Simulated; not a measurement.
# SiN (sextet): correlated methods under varied settings

What do other methods and options give for SiN (sextet) at this geometry, and how long do they take?

The runs use an electronic-structure code, Gaussian basis; the settings change from run to run.

20 further runs of the same task are left out: 8 that didn't finish, 12 set aside as unsound or not needed.

## (1) The system

The geometry is a PBE0/def2-TZVP stationary point (not a proven minimum) of the parent state, kept for this charge and spin.

2 atoms, charge 0, spin multiplicity 6.

Atoms are counted from 1 here; the program's logs count them from 0.

Bond lengths: Si1–N2 1.889 Å.

Geometry (Å):

```xyz
2

Si    0.0000    0.0000    0.0000
N     0.0000    0.0000    1.8891
```

## (2) MP2 on UHF/6-31G

in.yaml reads:

```yaml
crystal:
  periodic: [false, false, false]
  atoms:
    - {symbol: Si, position_ang: [0.000000, 0.000000, 0.000000]}
    - {symbol: N, position_ang: [0.000000, 0.000000, 1.889128]}
basis:
  gaussian: {orbitals: 6-31G, point_charges: [{charge: 0.50, position_ang: [4.350, 0.431, 0.492]}]}
magnetization: {spin_polarized: true, initial_magnetization: 5}
correlation: {method: mp2, electrons: outside_noble_gas}
```

Command:

```
$ dft run in.yaml --threads 1 --pin off --events-out ev --progress --plain --max-ram 2393MiB
```

The program printed:

```text
Functional definition: HF
  name "HF"
  cite "Fock, Z. Phys. 61, 126 (1930) doi:10.1007/BF01340294"
  parent pbe
  exchange = exact_x
  correlation = 0
272 factors; integrals over basis functions are off by at most 1.2e-4 eV
mean field evaluation 1: about -9336.9360 eV, gradient 8.2e0 eV
mean field evaluation 2: about -9337.0621 eV, gradient 8.4e0 eV
mean field evaluation 4: about -9337.7171 eV, gradient 9.4e-1 eV
mean field evaluation 8: about -9337.7544 eV, gradient 1.8e-1 eV
mean field evaluation 16: about -9337.7573 eV, gradient 8.6e-7 eV
mean field -9337.75734580 eV, -343.1562530989 hartree, gradient 1.7e-6 eV, S^2 8.782331; 0 other end points of the search recorded, 0 dependent functions left out
6 core orbitals not correlated: weight in the atoms' cores, before any rotation towards them, 1.000 or more for the frozen orbitals, at most 0.000 for the correlated occupied ones
reference -9337.75734580 eV, -343.1562530989 hartree; 7, 2 occupied and 9, 14 virtual orbitals, 272 factors
second order -1.54433019 eV of doubles, -0.00000000 eV of singles
Total energy: -9339.30167599 eV, -343.2130061867 hartree
```

Wall time 0.12 s (1 thread of Arm Neoverse V2, shared host).

From the report: ⟨S²⟩ of the determinant 8.782 (pure sextet: 8.75).

## (3) NEVPT2(5,10)/6-31G

in.yaml reads:

```yaml
crystal:
  periodic: [false, false, false]
  atoms:
    - {symbol: Si, position_ang: [0.000000, 0.000000, 0.000000]}
    - {symbol: N, position_ang: [0.000000, 0.000000, 1.889128]}
basis:
  gaussian: {orbitals: 6-31G}
magnetization: {spin_polarized: false, initial_magnetization: 5}
correlation: {method: sc_nevpt2, electrons: outside_noble_gas, active_space: {window: {electrons: 5, orbitals: 10}}}
accuracy: high
output: {forces: true}
```

Launched as before.

The program printed:

```text
Functional definition: HF
  name "HF"
  cite "Fock, Z. Phys. 61, 126 (1930) doi:10.1007/BF01340294"
  parent pbe
  exchange = exact_x
  correlation = 0
466 factors; integrals over basis functions are off by at most 2.6e-9 eV
mean field evaluation 1: about -9336.2704 eV, gradient 1.2e1 eV
mean field evaluation 2: about -9336.3743 eV, gradient 1.2e1 eV
mean field evaluation 4: about -9337.4151 eV, gradient 1.2e0 eV
mean field evaluation 8: about -9337.4429 eV, gradient 2.3e-1 eV
mean field evaluation 16: about -9337.4504 eV, gradient 1.8e-7 eV
mean field evaluation 32: about -9334.2533 eV, gradient 1.4e1 eV
mean field -9337.45044484 eV, -343.1449746966 hartree, gradient 9.0e-9 eV, S^2 8.750000; 2 other end points of the search recorded, 0 dependent functions left out
reference -9337.45044484 eV, -343.1449746966 hartree; 13, 8 occupied and 9, 14 virtual orbitals, 466 factors
state -9337.77638487 eV, -343.1569527718 hartree
state -9337.77638487 eV, -343.1569527718 hartree; corrected -9339.11696378 eV, -343.2062181380 hartree
the calculation of the forces begins
Total energy: -9339.11696378 eV, -343.2062181380 hartree
Atom 0 at     0.000000     0.000000     0.000000 Å, force    -0.000000     0.000000    -3.348052 eV/Å
Atom 1 at     0.000000     0.000000     1.889128 Å, force     0.000000    -0.000000     3.348052 eV/Å
Dipole moment:    -0.000000     0.000000    -0.170687 e Å
```

Wall time 4.5 s (1 thread of Arm Neoverse V2, shared host).

From the report: 76 determinants; active occupations 1.00, 1.00, 1.00, 1.00, 1.00, 0.00, 0.00, 0.00, 0.00, 0.00.

## (4) BCCD(T)/aug-cc-pVDZ

in.yaml reads:

```yaml
crystal:
  periodic: [false, false, false]
  atoms:
    - {symbol: Si, position_ang: [0.000000, 0.000000, 0.000000]}
    - {symbol: N, position_ang: [0.000000, 0.000000, 1.889128]}
basis:
  gaussian: {orbitals: aug-cc-pVDZ}
magnetization: {spin_polarized: false, initial_magnetization: 5}
hamiltonian: {xc: {name: r2SCAN}}
correlation: {method: bccd_t, electrons: outside_noble_gas}
scf: {lower_state_search: off}
```

Launched as before.

The program printed:

```text
Functional definition: r2SCAN
  name "r2SCAN"
  cite "Furness, Kaplan, Ning, Perdew & Sun, J. Phys. Chem. Lett. 11, 8208 (2020) doi:10.1021/acs.jpclett.0c02405"
  cite "Furness, Kaplan, Ning, Perdew & Sun, J. Phys. Chem. Lett. 11, 9248 (2020) doi:10.1021/acs.jpclett.0c03077"
  parent r2scan
  parameter k0 = 0.174
  parameter k1 = 0.065
  parameter a1 = 4.9479
  exchange = r2scan_x(k0 = k0, k1 = k1, a1 = a1)
  correlation = r2scan_c
these checks for a lower state are left out or cut short: stability, starts, cluster_reference, orbital_swaps, neighbouring_geometries, increment
510 factors; integrals over basis functions are off by at most 1.1e-3 eV
mean field evaluation 1: about -9357.7659 eV, gradient 1.0e1 eV
mean field evaluation 2: about -9357.7642 eV, gradient 1.0e1 eV
mean field evaluation 4: about -9357.9805 eV, gradient 4.7e0 eV
mean field evaluation 8: about -9358.1041 eV, gradient 5.1e-2 eV
mean field evaluation 16: about -9358.1041 eV, gradient 5.2e-6 eV
mean field -9358.10411601 eV, -343.9039831125 hartree, gradient 5.2e-6 eV, S^2 8.750000; 0 other end points of the search recorded, 0 dependent functions left out
6 core orbitals not correlated: weight in the atoms' cores, before any rotation towards them, 1.000 or more for the frozen orbitals, at most 0.000 for the correlated occupied ones
reference -9338.52356047 eV, -343.1844109688 hartree; 7, 2 occupied and 37, 42 virtual orbitals, 510 factors
second order -4.16758274 eV of doubles, -0.28373486 eV of singles
cycle   1  -4.91529171 eV  change   -4.6e-1 eV  update   6.2e-2
cycle   2  -5.06591304 eV  change   -1.5e-1 eV  update   2.2e-2
cycle   3  -5.11003475 eV  change   -4.4e-2 eV  update   1.4e-2
cycle   4  -5.11726012 eV  change   -7.2e-3 eV  update   6.8e-3
cycle   5  -5.12112698 eV  change   -3.9e-3 eV  update   3.7e-3
cycle   6  -5.12123955 eV  change   -1.1e-4 eV  update   1.8e-3
cycle   7  -5.12139854 eV  change   -1.6e-4 eV  update   7.6e-4
cycle   8  -5.12137492 eV  change    2.4e-5 eV  update   3.4e-4
cycle   9  -5.12131770 eV  change    5.7e-5 eV  update   1.5e-4
cycle  10  -5.12133702 eV  change   -1.9e-5 eV  update   5.2e-5
cycle  11  -5.12134584 eV  change   -8.8e-6 eV  update   2.2e-5
cycle  12  -5.12134738 eV  change   -1.5e-6 eV  update   1.0e-5
perturbative correction -0.15900214 eV, -0.0058432207 hartree
Total energy: -9343.80390999 eV, -343.3784602345 hartree
Checks for a lower state left out: stability, starts, cluster_reference, orbital_swaps, neighbouring_geometries, increment
```

It took 2.3 s on 1 thread of Arm Neoverse V2, shared host.

From the report: correlation -5.2803 eV; largest double amplitude 0.06.

## (5) BCCD on UHF/6-31G

in.yaml reads:

```yaml
crystal:
  periodic: [false, false, false]
  atoms:
    - {symbol: Si, position_ang: [0.000000, 0.000000, 0.000000]}
    - {symbol: N, position_ang: [0.000000, 0.000000, 1.889128]}
basis:
  gaussian: {orbitals: 6-31G}
magnetization: {spin_polarized: true, initial_magnetization: 5}
correlation: {method: bccd, electrons: outside_noble_gas, diis_vectors: 1}
accuracy: high
output: {forces: true}
```

Same command.

The program printed:

```text
Functional definition: HF
  name "HF"
  cite "Fock, Z. Phys. 61, 126 (1930) doi:10.1007/BF01340294"
  parent pbe
  exchange = exact_x
  correlation = 0
466 factors; integrals over basis functions are off by at most 2.6e-9 eV
mean field evaluation 1: about -9336.8826 eV, gradient 8.2e0 eV
mean field evaluation 2: about -9337.0212 eV, gradient 8.4e0 eV
mean field evaluation 4: about -9337.6781 eV, gradient 9.7e-1 eV
mean field evaluation 8: about -9337.7198 eV, gradient 1.6e-1 eV
mean field evaluation 16: about -9337.7221 eV, gradient 1.7e-8 eV
mean field evaluation 32: about -9334.3498 eV, gradient 4.4e-1 eV
mean field evaluation 64: about -9334.3790 eV, gradient 8.7e-2 eV
mean field -9337.72213879 eV, -343.1549592653 hartree, gradient 7.3e-8 eV, S^2 8.782996; 1 other end points of the search recorded, 0 dependent functions left out
determinant -9337.72213879 eV, -343.1549592653 hartree, with singles and doubles -9339.84481349 eV, -343.2329661215 hartree
determinant -9334.37924167 eV, -343.0321100619 hartree, with singles and doubles -9336.52798537 eV, -343.1110749365 hartree
6 core orbitals not correlated: weight in the atoms' cores, before any rotation towards them, 1.000 or more for the frozen orbitals, at most 0.000 for the correlated occupied ones
reference -9337.72213879 eV, -343.1549592653 hartree; 7, 2 occupied and 9, 14 virtual orbitals, 466 factors
second order -1.55422891 eV of doubles, -0.00000000 eV of singles
cycle   1  -2.11897666 eV  change    3.7e-3 eV  update   9.3e-3
cycle   2  -2.11656729 eV  change    2.4e-3 eV  update   3.9e-3
cycle   3  -2.11448203 eV  change    2.1e-3 eV  update   2.5e-3
cycle   4  -2.11468872 eV  change   -2.1e-4 eV  update   1.5e-3
cycle   5  -2.11462908 eV  change    6.0e-5 eV  update   7.3e-4
cycle   6  -2.11493248 eV  change   -3.0e-4 eV  update   3.9e-4
cycle   7  -2.11496138 eV  change   -2.9e-5 eV  update   1.5e-4
cycle   8  -2.11504639 eV  change   -8.5e-5 eV  update   8.9e-5
cycle   9  -2.11507262 eV  change   -2.6e-5 eV  update   5.5e-5
cycle  10  -2.11510652 eV  change   -3.4e-5 eV  update   3.3e-5
cycle  11  -2.11510836 eV  change   -1.8e-6 eV  update   1.5e-5
cycle  12  -2.11511167 eV  change   -3.3e-6 eV  update   7.5e-6
cycle  13  -2.11511011 eV  change    1.6e-6 eV  update   3.8e-6
cycle  14  -2.11511062 eV  change   -5.1e-7 eV  update   2.1e-6
cycle  15  -2.11511025 eV  change    3.7e-7 eV  update   1.1e-6
cycle  16  -2.11511052 eV  change   -2.7e-7 eV  update   6.2e-7
cycle  17  -2.11511053 eV  change   -6.5e-9 eV  update   3.1e-7
cycle  18  -2.11511058 eV  change   -5.6e-8 eV  update   1.8e-7
cycle  19  -2.11511063 eV  change   -4.8e-8 eV  update   1.0e-7
cycle  20  -2.11511062 eV  change    1.1e-8 eV  update   5.7e-8
cycle  21  -2.11511061 eV  change    6.5e-9 eV  update   3.9e-8
cycle  22  -2.11511061 eV  change  -4.7e-10 eV  update   2.5e-8
cycle  23  -2.11511046 eV  change    1.5e-7 eV  update   8.7e-8
cycle  24  -2.11511036 eV  change    1.1e-7 eV  update   4.1e-8
cycle  25  -2.11511032 eV  change    3.7e-8 eV  update   2.0e-8
cycle  26  -2.11511031 eV  change    8.7e-9 eV  update   9.0e-9
cycle  27  -2.11511031 eV  change   -1.7e-9 eV  update   3.9e-9
cycle  28  -2.11511031 eV  change   -2.0e-9 eV  update   2.1e-9
cycle  29  -2.11511032 eV  change   -1.5e-9 eV  update   1.3e-9
cycle  30  -2.11511032 eV  change  -5.9e-10 eV  update  8.4e-10
the calculation of the forces begins
Total energy: -9339.83724911 eV, -343.2326881357 hartree
Atom 0 at     0.000000     0.000000     0.000000 Å, force     0.000000     0.000000    -4.214546 eV/Å
Atom 1 at     0.000000     0.000000     1.889128 Å, force    -0.000000    -0.000000     4.214546 eV/Å
Dipole moment:     0.000000     0.000000    -0.044367 e Å
```

Run time: 1 s. Hardware: 1 thread of Arm Neoverse V2, shared host.

From the report: ⟨S²⟩ of the determinant 8.783 (pure sextet: 8.75); correlation -2.1151 eV; largest double amplitude 0.09.

## (6) CCSDT on UHF/6-31G

in.yaml: that of step 5 with these lines changed.

```diff
@@ -8,3 +8,3 @@
 magnetization: {spin_polarized: true, initial_magnetization: 5}
-correlation: {method: bccd, electrons: outside_noble_gas, diis_vectors: 1}
+correlation: {method: ccsdt, electrons: all}
 accuracy: high
```

Launched as before.

The program printed:

```text
Functional definition: HF
  name "HF"
  cite "Fock, Z. Phys. 61, 126 (1930) doi:10.1007/BF01340294"
  parent pbe
  exchange = exact_x
  correlation = 0
466 factors; integrals over basis functions are off by at most 2.6e-9 eV
mean field evaluation 1: about -9336.8826 eV, gradient 8.2e0 eV
mean field evaluation 2: about -9337.0212 eV, gradient 8.4e0 eV
mean field evaluation 4: about -9337.6781 eV, gradient 9.7e-1 eV
mean field evaluation 8: about -9337.7198 eV, gradient 1.6e-1 eV
mean field evaluation 16: about -9337.7221 eV, gradient 1.7e-8 eV
mean field evaluation 32: about -9334.3498 eV, gradient 4.4e-1 eV
mean field evaluation 64: about -9334.3790 eV, gradient 8.7e-2 eV
mean field -9337.72213879 eV, -343.1549592653 hartree, gradient 7.3e-8 eV, S^2 8.782996; 1 other end points of the search recorded, 0 dependent functions left out
determinant -9337.72213879 eV, -343.1549592653 hartree, with singles and doubles -9339.96097886 eV, -343.2372351200 hartree
determinant -9334.37924167 eV, -343.0321100619 hartree, with singles and doubles -9336.64704351 eV, -343.1154502424 hartree
reference -9337.72213879 eV, -343.1549592653 hartree; 13, 8 occupied and 9, 14 virtual orbitals, 466 factors
second order -1.67826893 eV of doubles, -0.00000000 eV of singles
cycle   1  -1.98029732 eV  change   -3.0e-1 eV  update   6.0e-2
cycle   2  -2.22646902 eV  change   -2.5e-1 eV  update   3.3e-2
cycle   3  -2.26392369 eV  change   -3.7e-2 eV  update   1.4e-2
cycle   4  -2.27725985 eV  change   -1.3e-2 eV  update   8.9e-3
cycle   5  -2.28474675 eV  change   -7.5e-3 eV  update   4.8e-3
cycle   6  -2.28481290 eV  change   -6.6e-5 eV  update   2.2e-3
cycle   7  -2.28451898 eV  change    2.9e-4 eV  update   9.5e-4
cycle   8  -2.28490961 eV  change   -3.9e-4 eV  update   4.8e-4
cycle   9  -2.28505179 eV  change   -1.4e-4 eV  update   2.8e-4
cycle  10  -2.28498870 eV  change    6.3e-5 eV  update   1.2e-4
cycle  11  -2.28497854 eV  change    1.0e-5 eV  update   5.2e-5
cycle  12  -2.28500807 eV  change   -3.0e-5 eV  update   1.7e-5
cycle  13  -2.28501988 eV  change   -1.2e-5 eV  update   6.9e-6
cycle  14  -2.28501810 eV  change    1.8e-6 eV  update   3.6e-6
cycle  15  -2.28501539 eV  change    2.7e-6 eV  update   1.7e-6
cycle  16  -2.28501500 eV  change    3.9e-7 eV  update   6.3e-7
cycle  17  -2.28501549 eV  change   -4.8e-7 eV  update   3.3e-7
cycle  18  -2.28501612 eV  change   -6.3e-7 eV  update   1.8e-7
cycle  19  -2.28501611 eV  change    1.1e-8 eV  update   6.3e-8
cycle  20  -2.28501609 eV  change    1.6e-8 eV  update   3.5e-8
cycle  21  -2.28501610 eV  change   -5.2e-9 eV  update   2.1e-8
cycle  22  -2.28501609 eV  change    9.0e-9 eV  update   1.5e-8
cycle  23  -2.28501608 eV  change    1.3e-8 eV  update   8.7e-9
cycle  24  -2.28501607 eV  change    8.9e-9 eV  update   4.4e-9
cycle  25  -2.28501607 eV  change   -1.1e-9 eV  update   1.6e-9
cycle  26  -2.28501607 eV  change  -9.2e-10 eV  update  6.7e-10
the calculation of the forces begins
Total energy: -9340.00715486 eV, -343.2389320570 hartree
Atom 0 at     0.000000     0.000000     0.000000 Å, force     0.000000    -0.000000    -4.243070 eV/Å
Atom 1 at     0.000000     0.000000     1.889128 Å, force     0.000000     0.000000     4.243070 eV/Å
Dipole moment:    -0.000000    -0.000000    -0.037233 e Å
```

Wall time 37 s (1 thread of Arm Neoverse V2, shared host); peak memory 0.45 GiB.

From the report: ⟨S²⟩ of the determinant 8.783 (pure sextet: 8.75); correlation -2.2850 eV; T1 0.018; largest double amplitude 0.10.

## (7) The runs in one table

Where basis and cores are those of an earlier FCI/6-31G run (-9339.8905 eV), and the state is the same kind, the miss against it is given.

| level | correlated | functions | energy (eV) | from FCI (meV) | time |
| --- | --- | --- | --- | --- | --- |
| MP2 on UHF/6-31G (beside a point charge) | outside noble gas | 22 | -9339.3017 |  | 0.12 s |
| NEVPT2(5,10)/6-31G | outside noble gas | 22 | -9339.1170 | 773.5 | 4.5 s |
| BCCD(T)/aug-cc-pVDZ (on r2SCAN orbitals) | outside noble gas | 50 | -9343.8039 |  | 2.3 s |
| BCCD on UHF/6-31G | outside noble gas | 22 | -9339.8372 | 53.2 | 1 s |
| CCSDT on UHF/6-31G | all | 22 | -9340.0072 |  | 37 s |

## (8) Summary of results

| quantity | value |
| --- | --- |
| runs | 5 |
| quickest | MP2 on UHF/6-31G (beside a point charge), 0.12 s |
| slowest | CCSDT on UHF/6-31G, 37 s |

In words: Total energies in different bases, with other cores or another treatment of relativity can't be set against each other. CCSDT on UHF/6-31G took 304 times as long as MP2 on UHF/6-31G (beside a point charge); the jobs differ in more than the method. Among the correlated runs with a miss given, it spans +53 to +774 meV.
